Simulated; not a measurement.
# SiH3 (doublet): correlated methods under varied settings at distance H1–H2 along a hydrogen transfer = 1.352 Å

Aim: run SiH3 (doublet) at one geometry under a spread of methods and options, and see what each costs and gives.

Computed with an electronic-structure code, Gaussian basis. Level: the settings change from run to run.

8 further runs of the same task are left out: 1 for a mislabelled method, 6 that didn't finish, 1 set aside as unsound or not needed.

### 1 The geometry

The geometry derives from fragments relaxed apart (PBE0/def2-TZVP) and kept rigid, so it is no stationary point. A hydrogen atom is moved between rigid fragments.

4 atoms, charge 0, spin multiplicity 2.

Atoms are counted from 1 here; the program's logs count them from 0.

Bond lengths: H2–Si3 1.440 Å, Si3–H4 1.532 Å. Angles: H2–Si3–H4 105.0°.

As a file:

```xyz
4
charge 0, multiplicity 2
H    -2.6677    0.0479    0.0000
H    -1.3157    0.0479    0.0000
Si    0.1243    0.0479    0.0000
H     0.5207   -1.4316    0.0000
```

### 2 CCSD(T) on UHF/STO-3G

Input file in.yaml:

```yaml
crystal:
  periodic: [false, false, false]
  atoms:
    - {symbol: H, position_ang: [-2.667728, 0.047936, 0.000000]}
    - {symbol: H, position_ang: [-1.315728, 0.047936, 0.000000]}
    - {symbol: Si, position_ang: [0.124272, 0.047936, 0.000000]}
    - {symbol: H, position_ang: [0.520707, -1.431577, 0.000000]}
basis:
  gaussian: {orbitals: STO-3G}
magnetization: {spin_polarized: true, initial_magnetization: 1}
correlation: {method: ccsd_t, electrons: outside_noble_gas}
scf: {omitted_lower_state_checks: [cluster_reference]}
```

Run with:

```console
$ dft run in.yaml --threads 1 --pin off --events-out ev --progress --plain --max-ram 2393MiB
```

What it wrote, shortened:

```text
Functional definition: HF
  name "HF"
  cite "Fock, Z. Phys. 61, 126 (1930) doi:10.1007/BF01340294"
  parent pbe
[...]
129 factors; integrals over basis functions are off by at most 4.2e-5 eV
[...]
mean field -7812.66909881 eV, -287.1102937638 hartree, gradient 2.0e-6 eV, S^2 1.065862; 10 other end points of the search recorded, 0 dependent functions left out
5 core orbitals not correlated: weight in the atoms' cores, before any rotation towards them, 1.000 or more for the frozen orbitals, at most 0.000 for the correlated occupied ones
reference -7812.66909881 eV, -287.1102937638 hartree; 4, 3 occupied and 3, 4 virtual orbitals, 129 factors
second order -0.76174630 eV of doubles, -0.00000000 eV of singles
cycle   1  -1.03164248 eV  change   -2.7e-1 eV  update   5.1e-2
[...]
cycle  18  -1.37089242 eV  change   -2.7e-6 eV  update   5.1e-6
perturbative correction -0.00560419 eV, -0.0002059503 hartree
Total energy: -7814.04559542 eV, -287.1608790813 hartree
Checks for a lower state left out: cluster_reference
```

Run time: 0.21 s. Hardware: 1 thread of Arm Neoverse V1, shared host.

From the report: ⟨S²⟩ of the determinant 1.066 (pure doublet: 0.75); correlation -1.3765 eV; T1 0.100; largest double amplitude 0.13.

### 3 CISD/6-31G

Input file in.yaml:

```yaml
crystal:
  periodic: [false, false, false]
  atoms:
    - {symbol: H, position_ang: [-2.667728, 0.047936, 0.000000]}
    - {symbol: H, position_ang: [-1.315728, 0.047936, 0.000000]}
    - {symbol: Si, position_ang: [0.124272, 0.047936, 0.000000]}
    - {symbol: H, position_ang: [0.520707, -1.431577, 0.000000]}
basis:
  gaussian: {orbitals: 6-31G}
magnetization: {spin_polarized: false, initial_magnetization: 1}
hamiltonian: {pseudopotentials: {relativity: none}}
correlation: {active_space: {ras: {orbitals: [3, 1, 10], electrons: 7, max_holes: 2, max_particles: 2}, fixed_orbitals: true}}
accuracy: high
scf: {lower_state_search: off}
output: {forces: true}
```

Same command.

What it wrote, shortened:

```text
Functional definition: HF
  name "HF"
  cite "Fock, Z. Phys. 61, 126 (1930) doi:10.1007/BF01340294"
  parent pbe
[...]
402 factors; integrals over basis functions are off by at most 4.3e-9 eV
[...]
mean field -7903.42190618 eV, -290.4453979205 hartree, gradient 3.3e-8 eV, S^2 0.750000; 0 other end points of the search recorded, 0 dependent functions left out
reference -7903.42190618 eV, -290.4453979205 hartree; 9, 8 occupied and 10, 11 virtual orbitals, 402 factors
state -7905.19020726 eV, -290.5103817866 hartree
[...]
Total energy: -7905.19020726 eV, -290.5103817866 hartree
Atom 0 at    -2.667728     0.047936     0.000000 Å, force    -0.595768    -0.009463     0.000000 eV/Å
Atom 1 at    -1.315728     0.047936     0.000000 Å, force    -2.370040    -0.541356     0.000000 eV/Å
Atom 2 at     0.124272     0.047936     0.000000 Å, force     3.347153     1.160672    -0.000000 eV/Å
Atom 3 at     0.520707    -1.431577     0.000000 Å, force    -0.381344    -0.609853     0.000000 eV/Å
Dipole moment:    -0.045101    -0.172402    -0.000000 e Å
Checks for a lower state left out: starts, cluster_reference, orbital_swaps, neighbouring_geometries, increment
```

It took 0.48 s on 1 thread of Arm Neoverse V1, shared host.

From the report: 1,722 determinants.

### 4 NEVPT2(1,8)/6-31G

Input file in.yaml:

```yaml
crystal:
  periodic: [false, false, false]
  atoms:
    - {symbol: H, position_ang: [-2.667728, 0.047936, 0.000000]}
    - {symbol: H, position_ang: [-1.315728, 0.047936, 0.000000]}
    - {symbol: Si, position_ang: [0.124272, 0.047936, 0.000000]}
    - {symbol: H, position_ang: [0.520707, -1.431577, 0.000000]}
basis:
  gaussian: {orbitals: 6-31G}
magnetization: {spin_polarized: false, initial_magnetization: 1}
correlation: {method: sc_nevpt2, electrons: valence, active_space: {window: {electrons: 1, orbitals: 8}}}
scf: {lower_state_search: light}
```

Same command.

What it wrote:

```text
Functional definition: HF
  name "HF"
  cite "Fock, Z. Phys. 61, 126 (1930) doi:10.1007/BF01340294"
  parent pbe
  exchange = exact_x
  correlation = 0
236 factors; integrals over basis functions are off by at most 4.3e-4 eV
mean field evaluation 1: about -7902.2076 eV, gradient 7.3e0 eV
mean field evaluation 2: about -7902.2094 eV, gradient 7.3e0 eV
mean field evaluation 4: about -7903.2579 eV, gradient 2.4e0 eV
mean field evaluation 8: about -7903.4218 eV, gradient 4.4e-3 eV
mean field -7903.42183984 eV, -290.4453954825 hartree, gradient 3.3e-6 eV, S^2 0.750000; 1 other end points of the search recorded, 0 dependent functions left out
reference -7903.42183984 eV, -290.4453954825 hartree; 9, 8 occupied and 10, 11 virtual orbitals, 236 factors
state -7903.42183984 eV, -290.4453954825 hartree
state -7903.42183984 eV, -290.4453954825 hartree; corrected -7904.51220360 eV, -290.4854656114 hartree
WARN: 7 active orbitals are nearly empty or full. The corrections depend on them more than the energy does, and are more stable in an active space without them
Total energy: -7904.51220360 eV, -290.4854656114 hartree
```

Wall time 0.24 s (1 thread of Arm Neoverse V1, shared host).

From the report: 6 determinants; active occupations 1.00, 0.00, 0.00, 0.00, 0.00, 0.00, 0.00, 0.00. The report marks this result as in doubt.

### 5 BCCD on UHF/STO-3G

Input file in.yaml:

```yaml
crystal:
  periodic: [false, false, false]
  atoms:
    - {symbol: H, position_ang: [-2.667728, 0.047936, 0.000000]}
    - {symbol: H, position_ang: [-1.315728, 0.047936, 0.000000]}
    - {symbol: Si, position_ang: [0.124272, 0.047936, 0.000000]}
    - {symbol: H, position_ang: [0.520707, -1.431577, 0.000000]}
basis:
  gaussian: {orbitals: STO-3G, point_charges: [{charge: 1.00, position_ang: [3.649, 0.759, 0.578]}]}
magnetization: {spin_polarized: true, initial_magnetization: 1}
correlation: {method: bccd, electrons: all}
accuracy: high
output: {forces: true}
```

Same command.

What it wrote, shortened:

```text
Functional definition: HF
  name "HF"
  cite "Fock, Z. Phys. 61, 126 (1930) doi:10.1007/BF01340294"
  parent pbe
[...]
180 factors; integrals over basis functions are off by at most 1.8e-8 eV
[...]
mean field -7812.82264781 eV, -287.1159365858 hartree, gradient 2.2e-8 eV, S^2 0.920411; 10 other end points of the search recorded, 0 dependent functions left out
determinant -7812.82264781 eV, -287.1159365858 hartree, with singles and doubles -7814.26458276 eV, -287.1689267175 hartree
determinant -7812.81814981 eV, -287.1157712873 hartree, with singles and doubles -7814.26426808 eV, -287.1689151533 hartree
determinant -7811.92580716 eV, -287.0829782998 hartree, with singles and doubles -7813.15089002 eV, -287.1279992644 hartree
determinant -7811.14712028 eV, -287.0543620846 hartree, with singles and doubles -7812.84958027 eV, -287.1169263353 hartree
[...]
determinant -7812.82264781 eV, -287.1159365858 hartree, with singles and doubles -7814.27617267 eV, -287.1693526391 hartree
determinant -7812.81814981 eV, -287.1157712873 hartree, with singles and doubles -7814.27625314 eV, -287.1693555964 hartree
reference -7812.82264781 eV, -287.1159365858 hartree; 9, 8 occupied and 3, 4 virtual orbitals, 180 factors
second order -0.87687775 eV of doubles, -0.00000000 eV of singles
cycle   1  -1.47907537 eV  change   -2.6e-2 eV  update   1.3e-2
[...]
cycle  33  -1.45426899 eV  change   2.4e-10 eV  update   1.7e-9
[...]
Total energy: -7814.27691681 eV, -287.1693799855 hartree
Atom 0 at    -2.667728     0.047936     0.000000 Å, force    -0.838267    -0.011803     0.004664 eV/Å
Atom 1 at    -1.315728     0.047936     0.000000 Å, force    -1.116221    -0.816841    -0.071625 eV/Å
Atom 2 at     0.124272     0.047936     0.000000 Å, force     3.153363     0.244062     0.137870 eV/Å
Atom 3 at     0.520707    -1.431577     0.000000 Å, force    -1.053782     0.579798    -0.024279 eV/Å
Dipole moment:    -0.114840    -0.027580    -0.021564 e Å
```

It took 0.99 s on 1 thread of Arm Neoverse V1, shared host.

From the report: ⟨S²⟩ of the determinant 0.920 (pure doublet: 0.75); correlation -1.4543 eV; largest double amplitude 0.09.

### 6 CISD/6-31G*

Input file in.yaml:

```yaml
crystal:
  periodic: [false, false, false]
  atoms:
    - {symbol: H, position_ang: [-2.667728, 0.047936, 0.000000]}
    - {symbol: H, position_ang: [-1.315728, 0.047936, 0.000000]}
    - {symbol: Si, position_ang: [0.124272, 0.047936, 0.000000]}
    - {symbol: H, position_ang: [0.520707, -1.431577, 0.000000]}
basis:
  gaussian: {orbitals: "6-31G*"}
magnetization: {spin_polarized: false, initial_magnetization: 1}
correlation: {active_space: {ras: {orbitals: [8, 1, 16], electrons: 17, max_holes: 2, max_particles: 2}, fixed_orbitals: true}}
scf: {lower_state_search: full}
output: {forces: true}
```

Launched as before.

What it wrote, shortened:

```text
Functional definition: HF
  name "HF"
  cite "Fock, Z. Phys. 61, 126 (1930) doi:10.1007/BF01340294"
  parent pbe
[...]
261 factors; integrals over basis functions are off by at most 9.8e-4 eV
[...]
mean field -7904.19563269 eV, -290.4738318450 hartree, gradient 2.3e-6 eV, S^2 0.750000; 4 other end points of the search recorded, 0 dependent functions left out
reference -7904.19563269 eV, -290.4738318450 hartree; 9, 8 occupied and 16, 17 virtual orbitals, 261 factors
state -7906.97284107 eV, -290.5758923708 hartree
[...]
Total energy: -7906.97284107 eV, -290.5758923708 hartree
Atom 0 at    -2.667728     0.047936     0.000000 Å, force    -0.726278     0.000453     0.000000 eV/Å
Atom 1 at    -1.315728     0.047936     0.000000 Å, force    -1.624869    -0.633478    -0.000000 eV/Å
Atom 2 at     0.124272     0.047936     0.000000 Å, force     2.955162     0.676658    -0.000000 eV/Å
Atom 3 at     0.520707    -1.431577     0.000000 Å, force    -0.604015    -0.043633    -0.000000 eV/Å
Dipole moment:    -0.018888    -0.134004    -0.000000 e Å
```

Wall time 2.6 s (1 thread of Arm Neoverse V1, shared host).

From the report: 24,332 determinants.

### 7 NEVPT2(3,7)/def2-SVP

Input file in.yaml:

```yaml
crystal:
  periodic: [false, false, false]
  atoms:
    - {symbol: H, position_ang: [-2.667728, 0.047936, 0.000000]}
    - {symbol: H, position_ang: [-1.315728, 0.047936, 0.000000]}
    - {symbol: Si, position_ang: [0.124272, 0.047936, 0.000000]}
    - {symbol: H, position_ang: [0.520707, -1.431577, 0.000000]}
basis:
  gaussian: {orbitals: def2-SVP}
magnetization: {spin_polarized: false, initial_magnetization: 1}
correlation: {method: sc_nevpt2, electrons: outside_noble_gas, active_space: {window: {electrons: 3, orbitals: 7}}}
```

Same command.

What it wrote:

```text
Functional definition: HF
  name "HF"
  cite "Fock, Z. Phys. 61, 126 (1930) doi:10.1007/BF01340294"
  parent pbe
  exchange = exact_x
  correlation = 0
326 factors; integrals over basis functions are off by at most 2.3e-3 eV
mean field evaluation 1: about -7900.7343 eV, gradient 9.2e0 eV
mean field evaluation 2: about -7900.7376 eV, gradient 9.2e0 eV
mean field evaluation 4: about -7902.0070 eV, gradient 2.5e0 eV
mean field evaluation 8: about -7902.2058 eV, gradient 1.5e-1 eV
mean field evaluation 16: about -7900.2825 eV, gradient 4.3e-1 eV
mean field evaluation 32: about -7902.2061 eV, gradient 8.7e-7 eV
mean field -7902.20605399 eV, -290.4007161764 hartree, gradient 8.7e-7 eV, S^2 0.750000; 3 other end points of the search recorded, 0 dependent functions left out
reference -7902.20605399 eV, -290.4007161764 hartree; 9, 8 occupied and 24, 25 virtual orbitals, 326 factors
state -7903.16217002 eV, -290.4358527926 hartree
state -7903.16217002 eV, -290.4358527926 hartree; corrected -7905.00297483 eV, -290.5035011217 hartree
Total energy: -7905.00297483 eV, -290.5035011217 hartree
```

Run time: 1.1 s. Hardware: 1 thread of Arm Neoverse V1, shared host.

From the report: 96 determinants; active occupations 1.90, 1.00, 0.07, 0.02, 0.01, 0.00, 0.00.

### 8 BCCD(T) on UHF/def2-SVP

Edit in.yaml of step 7 so:

```diff
@@ -9,3 +9,3 @@
   gaussian: {orbitals: def2-SVP}
-magnetization: {spin_polarized: false, initial_magnetization: 1}
-correlation: {method: sc_nevpt2, electrons: outside_noble_gas, active_space: {window: {electrons: 3, orbitals: 7}}}
+magnetization: {spin_polarized: true, initial_magnetization: 1}
+correlation: {method: bccd_t, electrons: outside_noble_gas}
```

The command is unchanged.

What it wrote, shortened:

```text
Functional definition: HF
  name "HF"
  cite "Fock, Z. Phys. 61, 126 (1930) doi:10.1007/BF01340294"
  parent pbe
[...]
326 factors; integrals over basis functions are off by at most 2.3e-3 eV
[...]
mean field -7902.45716905 eV, -290.4099444848 hartree, gradient 5.0e-6 eV, S^2 1.265195; 13 other end points of the search recorded, 0 dependent functions left out
determinant -7902.45716905 eV, -290.4099444848 hartree, with singles and doubles -7905.48870973 eV, -290.5213515498 hartree
determinant -7902.20849657 eV, -290.4008059398 hartree, with singles and doubles -7904.99105306 eV, -290.5030630046 hartree
determinant -7901.56101899 eV, -290.3770115774 hartree, with singles and doubles -7904.68824717 eV, -290.4919350935 hartree
determinant -7901.10525711 eV, -290.3602626373 hartree, with singles and doubles -7904.23940565 eV, -290.4754404718 hartree
[...]
determinant -7902.45716905 eV, -290.4099444848 hartree, with singles and doubles -7905.54206147 eV, -290.5233121901 hartree
determinant -7902.20849657 eV, -290.4008059398 hartree, with singles and doubles -7905.01818871 eV, -290.5040602213 hartree
determinant -7900.52022372 eV, -290.3387630566 hartree, with singles and doubles -7905.52936698 eV, -290.5228456761 hartree
5 core orbitals not correlated: weight in the atoms' cores, before any rotation towards them, 1.000 or more for the frozen orbitals, at most 0.000 for the correlated occupied ones
reference -7902.45716905 eV, -290.4099444848 hartree; 4, 3 occupied and 24, 25 virtual orbitals, 326 factors
second order -2.20930155 eV of doubles, -0.00000000 eV of singles
cycle   1  -3.18948242 eV  change   -1.0e-1 eV  update   4.6e-2
[...]
cycle  21  -3.09658897 eV  change    4.1e-6 eV  update   3.3e-6
perturbative correction -0.07248599 eV, -0.0026638110 hartree
Total energy: -7905.62624401 eV, -290.5264058416 hartree
```

Run time: 3.6 s. Hardware: 1 thread of Arm Neoverse V1, shared host.

From the report: ⟨S²⟩ of the determinant 1.265 (pure doublet: 0.75); correlation -3.1691 eV; largest double amplitude 0.11. The determinant is far from a pure spin state, so its energy mixes those of several spin states (harmless only where they are near-degenerate, as at dissociation).

### 9 CISD/x2c-TZVPPall

Edit in.yaml of step 8 so:

```diff
@@ -8,4 +8,5 @@
 basis:
-  gaussian: {orbitals: def2-SVP}
-magnetization: {spin_polarized: true, initial_magnetization: 1}
-correlation: {method: bccd_t, electrons: outside_noble_gas}
+  gaussian: {orbitals: x2c-TZVPPall}
+magnetization: {spin_polarized: false, initial_magnetization: 1}
+correlation: {active_space: {ras: {orbitals: [3, 1, 75], electrons: 7, max_holes: 2, max_particles: 2}, fixed_orbitals: true}}
+scf: {lower_state_search: full}
```

Launched as before.

What it wrote:

```text
Functional definition: HF
  name "HF"
  cite "Fock, Z. Phys. 61, 126 (1930) doi:10.1007/BF01340294"
  parent pbe
  exchange = exact_x
  correlation = 0
470 factors; integrals over basis functions are off by at most 1.4e-3 eV
mean field evaluation 1: about -7919.8962 eV, gradient 9.5e0 eV
mean field evaluation 2: about -7919.8961 eV, gradient 9.5e0 eV
mean field evaluation 4: about -7921.1678 eV, gradient 2.6e0 eV
mean field evaluation 8: about -7921.3830 eV, gradient 2.1e-1 eV
mean field evaluation 16: about -7919.4739 eV, gradient 5.1e-1 eV
mean field evaluation 32: about -7916.9813 eV, gradient 1.9e1 eV
mean field evaluation 64: about -7920.8334 eV, gradient 4.6e0 eV
mean field -7921.38340680 eV, -291.1054708934 hartree, gradient 2.0e-6 eV, S^2 0.750000; 5 other end points of the search recorded, 0 dependent functions left out
reference -7921.38340680 eV, -291.1054708934 hartree; 9, 8 occupied and 75, 76 virtual orbitals, 470 factors
state -7925.18502783 eV, -291.2451778892 hartree
Total energy: -7925.18502783 eV, -291.2451778892 hartree
Relativity: scalar
```

It took 4.9 s on 1 thread of Arm Neoverse V1, shared host; peak memory 0.29 GiB.

From the report: 75,429 determinants.

### 10 The runs in one table

 † marks a result that the program doubts.

```tsv
level	correlated	functions	energy (eV)	time
CCSD(T) on UHF/STO-3G	outside noble gas	12	-7814.0456	0.21 s
CISD/6-31G	valence	19	-7905.1902	0.48 s
NEVPT2(1,8)/6-31G †	valence	19	-7904.5122	0.24 s
BCCD on UHF/STO-3G (beside a point charge)	all	12	-7814.2769	0.99 s
CISD/6-31G*	all	25	-7906.9728	2.6 s
NEVPT2(3,7)/def2-SVP	outside noble gas	33	-7905.0030	1.1 s
BCCD(T) on UHF/def2-SVP	outside noble gas	33	-7905.6262	3.6 s
CISD/x2c-TZVPPall	outside noble gas	84	-7925.1850	4.9 s
```

### 11 Outcome

| quantity | value |
| --- | --- |
| runs | 8 |
| quickest | CCSD(T) on UHF/STO-3G, 0.21 s |
| slowest | CISD/x2c-TZVPPall, 4.9 s |

Total energies in different bases, with other cores or another treatment of relativity can't be set against each other. CISD/x2c-TZVPPall took 23 times as long as CCSD(T) on UHF/STO-3G; the jobs differ in more than the method.
